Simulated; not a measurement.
# BH₄ (doublet): one geometry, many settings at distance B1–H4 along a hydrogen transfer = 1.194 Å

What do other methods and options give for BH₄ (doublet) at this geometry, and how long do they take?

The runs use an electronic-structure code, Gaussian basis; the settings change from run to run.

8 further runs of the same task are left out: 6 that didn't finish, 2 set aside as unsound or not needed.

### 1 The system

The geometry derives from fragments relaxed apart (PBE0/def2-TZVP) and kept rigid, so it is no stationary point. A hydrogen atom is moved between rigid fragments.

5 atoms, charge 0, spin multiplicity 2.

Atoms are counted from 1 here; the program's logs count them from 0.

Bond lengths: B1–H2 1.193 Å, B1–H3 1.193 Å, B1–H4 1.193 Å. Angles: H2–B1–H3 120.0°, H2–B1–H4 120.0°, H3–B1–H4 120.0°.

### 2 CCSD(T) on UHF/6-31G

in.yaml

```yaml
crystal:
  periodic: [false, false, false]
  atoms:
    - {symbol: B, position_ang: [-0.151163, 0.000000, 0.000000]}
    - {symbol: H, position_ang: [-0.747896, 1.033571, 0.000000]}
    - {symbol: H, position_ang: [-0.747896, -1.033571, 0.000000]}
    - {symbol: H, position_ang: [1.042302, 0.000000, 0.000000]}
    - {symbol: H, position_ang: [2.074837, 0.000000, 0.000000]}
basis:
  gaussian: {orbitals: 6-31G}
magnetization: {spin_polarized: true, initial_magnetization: 1}
correlation: {method: ccsd_t, electrons: valence}
accuracy: high
output: {forces: true}
```

Command:

```console
$ dft run in.yaml --threads 1 --pin off --events-out ev --progress --plain --max-ram 2393MiB
```

Standard output, cut to the lines that bear on the results:

```text
Functional definition: HF
  name "HF"
  cite "Fock, Z. Phys. 61, 126 (1930) doi:10.1007/BF01340294"
  parent pbe
[...]
406 factors; integrals over basis functions are off by at most 3.8e-9 eV
[...]
mean field -730.31724069 eV, -26.8386635686 hartree, gradient 2.4e-8 eV, S^2 0.760384; 2 other end points of the search recorded, 0 dependent functions left out
determinant -730.31724069 eV, -26.8386635686 hartree, with singles and doubles -732.39849788 eV, -26.9151483597 hartree
determinant -727.83969023 eV, -26.7476152686 hartree, with singles and doubles -730.52686623 eV, -26.8463671652 hartree
1 core orbitals not correlated: weight in the atoms' cores, before any rotation towards them, 1.000 or more for the frozen orbitals, at most 0.000 for the correlated occupied ones
reference -730.31724069 eV, -26.8386635686 hartree; 4, 3 occupied and 12, 13 virtual orbitals, 406 factors
second order -1.57355393 eV of doubles, -0.00000000 eV of singles
cycle   1  -2.08131380 eV  change   -5.7e-5 eV  update   1.2e-4
[...]
cycle  14  -2.08135125 eV  change   1.6e-10 eV  update  8.0e-10
perturbative correction -0.02571895 eV, -0.0009451541 hartree
[...]
Total energy: -732.42431090 eV, -26.9160969705 hartree
Atom 0 at    -0.151163     0.000000     0.000000 Å, force    -2.062703    -0.000000    -0.000000 eV/Å
Atom 1 at    -0.747896     1.033571     0.000000 Å, force    -0.090937     0.268329    -0.000000 eV/Å
Atom 2 at    -0.747896    -1.033571     0.000000 Å, force    -0.090937    -0.268329     0.000000 eV/Å
Atom 3 at     1.042302     0.000000     0.000000 Å, force     0.240597     0.000000     0.000000 eV/Å
Atom 4 at     2.074837     0.000000     0.000000 Å, force     2.003981    -0.000000    -0.000000 eV/Å
Dipole moment:    -0.147843     0.000000    -0.000000 e Å
```

Wall time 1.2 s (1 thread of Intel Xeon Platinum 8259CL at 2.50GHz, shared host).

From the report: ⟨S²⟩ of the determinant 0.760 (pure doublet: 0.75); correlation -2.1071 eV; T1 0.008; largest double amplitude 0.04.

### 3 MP2 on UHF/6-31G

in.yaml, as its differences from that of step 2:

```diff
@@ -11,4 +11,3 @@
 magnetization: {spin_polarized: true, initial_magnetization: 1}
-correlation: {method: ccsd_t, electrons: valence}
-accuracy: high
+correlation: {method: mp2, electrons: valence}
 output: {forces: true}
```

The command is unchanged.

Standard output, cut to the lines that bear on the results:

```text
Functional definition: HF
  name "HF"
  cite "Fock, Z. Phys. 61, 126 (1930) doi:10.1007/BF01340294"
  parent pbe
[...]
254 factors; integrals over basis functions are off by at most 4.2e-4 eV
[...]
mean field -730.31722539 eV, -26.8386630063 hartree, gradient 2.4e-6 eV, S^2 0.760384; 0 other end points of the search recorded, 0 dependent functions left out
1 core orbitals not correlated: weight in the atoms' cores, before any rotation towards them, 1.000 or more for the frozen orbitals, at most 0.000 for the correlated occupied ones
reference -730.31722539 eV, -26.8386630063 hartree; 4, 3 occupied and 12, 13 virtual orbitals, 254 factors
second order -1.57353154 eV of doubles, -0.00000000 eV of singles
[...]
Total energy: -731.89075693 eV, -26.8964892239 hartree
Atom 0 at    -0.151163     0.000000     0.000000 Å, force    -1.981935    -0.000000    -0.000000 eV/Å
Atom 1 at    -0.747896     1.033571     0.000000 Å, force     0.003499     0.104115     0.000000 eV/Å
Atom 2 at    -0.747896    -1.033571     0.000000 Å, force     0.003499    -0.104115     0.000000 eV/Å
Atom 3 at     1.042302     0.000000     0.000000 Å, force    -0.127108     0.000000    -0.000000 eV/Å
Atom 4 at     2.074837     0.000000     0.000000 Å, force     2.102045    -0.000000     0.000000 eV/Å
Dipole moment:    -0.145946    -0.000000    -0.000000 e Å
```

It took 0.22 s on 1 thread of Intel Xeon Platinum 8259CL at 2.50GHz, shared host.

From the report: ⟨S²⟩ of the determinant 0.760 (pure doublet: 0.75).

### 4 CCSDT/6-31G*

in.yaml, as its differences from that of step 3:

```diff
@@ -9,5 +9,7 @@
 basis:
-  gaussian: {orbitals: 6-31G}
-magnetization: {spin_polarized: true, initial_magnetization: 1}
-correlation: {method: mp2, electrons: valence}
-output: {forces: true}
+  gaussian: {orbitals: "6-31G*"}
+magnetization: {spin_polarized: false, initial_magnetization: 1}
+hamiltonian: {xc: {name: PBE}}
+correlation: {method: ccsdt, electrons: all}
+accuracy: high
+scf: {omitted_lower_state_checks: [cluster_reference]}
```

The command is unchanged.

Standard output, cut to the lines that bear on the results:

```text
Functional definition: PBE
  name "PBE"
  cite "Perdew, Burke & Ernzerhof, Phys. Rev. Lett. 77, 3865 (1996) doi:10.1103/PhysRevLett.77.3865"
  parent pbe
[...]
482 factors; integrals over basis functions are off by at most 2.4e-9 eV
[...]
mean field -735.27664148 eV, -27.0209181860 hartree, gradient 3.3e-9 eV, S^2 0.750000; 5 other end points of the search recorded, 0 dependent functions left out
reference -730.31619215 eV, -26.8386250354 hartree; 5, 4 occupied and 18, 19 virtual orbitals, 482 factors
second order -2.38041648 eV of doubles, -0.23071498 eV of singles
cycle   1  -2.98483085 eV  change   -3.7e-1 eV  update   4.5e-2
[...]
cycle  20  -3.17739146 eV  change   4.7e-10 eV  update  7.4e-10
Total energy: -733.49358361 eV, -26.9553920177 hartree
Checks for a lower state left out: cluster_reference
```

Wall time 7.5 s (1 thread of Intel Xeon Platinum 8259CL at 2.50GHz, shared host).

From the report: correlation -3.1774 eV; T1 0.019; largest double amplitude 0.04. The orbitals are Kohn-Sham ones, so correlation energy and T1 don't compare with those on Hartree-Fock orbitals.

### 5 CCSDT(Q)/B/6-31G*

in.yaml, as its differences from that of step 4:

```diff
@@ -11,5 +11,5 @@
 magnetization: {spin_polarized: false, initial_magnetization: 1}
-hamiltonian: {xc: {name: PBE}}
-correlation: {method: ccsdt, electrons: all}
-accuracy: high
-scf: {omitted_lower_state_checks: [cluster_reference]}
+hamiltonian: {xc: {name: r2SCAN}}
+correlation: {method: ccsdt_q_b, electrons: valence, diis_vectors: 1}
+scf: {lower_state_search: light}
+output: {forces: true}
```

Launched as before.

Standard output:

```text
Functional definition: r2SCAN
  name "r2SCAN"
  cite "Furness, Kaplan, Ning, Perdew & Sun, J. Phys. Chem. Lett. 11, 8208 (2020) doi:10.1021/acs.jpclett.0c02405"
  cite "Furness, Kaplan, Ning, Perdew & Sun, J. Phys. Chem. Lett. 11, 9248 (2020) doi:10.1021/acs.jpclett.0c03077"
  parent r2scan
  parameter k0 = 0.174
  parameter k1 = 0.065
  parameter a1 = 4.9479
  exchange = r2scan_x(k0 = k0, k1 = k1, a1 = a1)
  correlation = r2scan_c
436 factors; integrals over basis functions are off by at most 1.5e-7 eV
mean field evaluation 1: about -735.8345 eV, gradient 9.3e0 eV
mean field evaluation 2: about -735.8275 eV, gradient 9.4e0 eV
mean field evaluation 4: about -736.2166 eV, gradient 1.3e0 eV
mean field evaluation 8: about -736.2249 eV, gradient 4.7e-3 eV
mean field evaluation 16: about -736.2249 eV, gradient 1.0e-6 eV
mean field -736.22486479 eV, -27.0557647499 hartree, gradient 8.7e-7 eV, S^2 0.750000; 0 other end points of the search recorded, 0 dependent functions left out
1 core orbitals not correlated: weight in the atoms' cores, before any rotation towards them, 1.000 or more for the frozen orbitals, at most 0.000 for the correlated occupied ones
reference -730.39859303 eV, -26.8416532119 hartree; 4, 3 occupied and 18, 19 virtual orbitals, 436 factors
second order -2.23036505 eV of doubles, -0.15327257 eV of singles
cycle   1  -2.76604730 eV  change   -3.8e-1 eV  update   4.4e-2
cycle   2  -2.94310840 eV  change   -1.8e-1 eV  update   1.6e-2
cycle   3  -2.95609632 eV  change   -1.3e-2 eV  update   4.3e-3
cycle   4  -2.96062945 eV  change   -4.5e-3 eV  update   2.0e-3
cycle   5  -2.95999544 eV  change    6.3e-4 eV  update   8.9e-4
cycle   6  -2.95965483 eV  change    3.4e-4 eV  update   3.7e-4
cycle   7  -2.95928820 eV  change    3.7e-4 eV  update   1.6e-4
cycle   8  -2.95920982 eV  change    7.8e-5 eV  update   6.4e-5
cycle   9  -2.95915611 eV  change    5.4e-5 eV  update   3.1e-5
cycle  10  -2.95914546 eV  change    1.1e-5 eV  update   1.4e-5
cycle  11  -2.95913888 eV  change    6.6e-6 eV  update   7.1e-6
cycle  12  -2.95913842 eV  change    4.7e-7 eV  update   3.5e-6
cycle  13  -2.95913772 eV  change    6.9e-7 eV  update   1.7e-6
cycle  14  -2.95913776 eV  change   -4.0e-8 eV  update   8.9e-7
cycle  15  -2.95913762 eV  change    1.5e-7 eV  update   4.7e-7
perturbative correction -0.00053322 eV, -0.0000195956 hartree
the calculation of the forces begins
Total energy: -733.35826387 eV, -26.9504191092 hartree
Atom 0 at    -0.151163     0.000000     0.000000 Å, force    -2.054707    -0.000000    -0.000000 eV/Å
Atom 1 at    -0.747896     1.033571     0.000000 Å, force    -0.003556     0.123145     0.000000 eV/Å
Atom 2 at    -0.747896    -1.033571     0.000000 Å, force    -0.003556    -0.123145    -0.000000 eV/Å
Atom 3 at     1.042302     0.000000     0.000000 Å, force    -0.000332     0.000000     0.000000 eV/Å
Atom 4 at     2.074837     0.000000     0.000000 Å, force     2.062151    -0.000000    -0.000000 eV/Å
Dipole moment:    -0.145494     0.000000    -0.000000 e Å
```

It took 21 s on 1 thread of Intel Xeon Platinum 8259CL at 2.50GHz, shared host.

From the report: correlation -2.9597 eV; T1 0.018; largest double amplitude 0.04. The orbitals are Kohn-Sham ones, so correlation energy and T1 don't compare with those on Hartree-Fock orbitals.

### 6 The runs in one table

Where basis and cores are those of an earlier FCI/6-31G run (-732.4339 eV), and the state is the same kind, the miss against it is given.

| level | correlated | functions | energy (eV) | from FCI (meV) | time |
| --- | --- | --- | --- | --- | --- |
| CCSD(T) on UHF/6-31G | valence | 17 | -732.4243 | 9.6 | 1.2 s |
| MP2 on UHF/6-31G | valence | 17 | -731.8908 | 543.1 | 0.22 s |
| CCSDT/6-31G* (on PBE orbitals) | all | 23 | -733.4936 |  | 7.5 s |
| CCSDT(Q)/B/6-31G* (on r2SCAN orbitals) | valence | 23 | -733.3583 |  | 21 s |

### 7 Results

| quantity | value |
| --- | --- |
| runs | 4 |
| quickest | MP2 on UHF/6-31G, 0.22 s |
| slowest | CCSDT(Q)/B/6-31G* (on r2SCAN orbitals), 21 s |

Total energies in different bases, with other cores or another treatment of relativity can't be set against each other. CCSDT(Q)/B/6-31G* (on r2SCAN orbitals) took 96 times as long as MP2 on UHF/6-31G; the jobs differ in more than the method. Among the correlated runs with a miss given, it spans +10 to +543 meV.
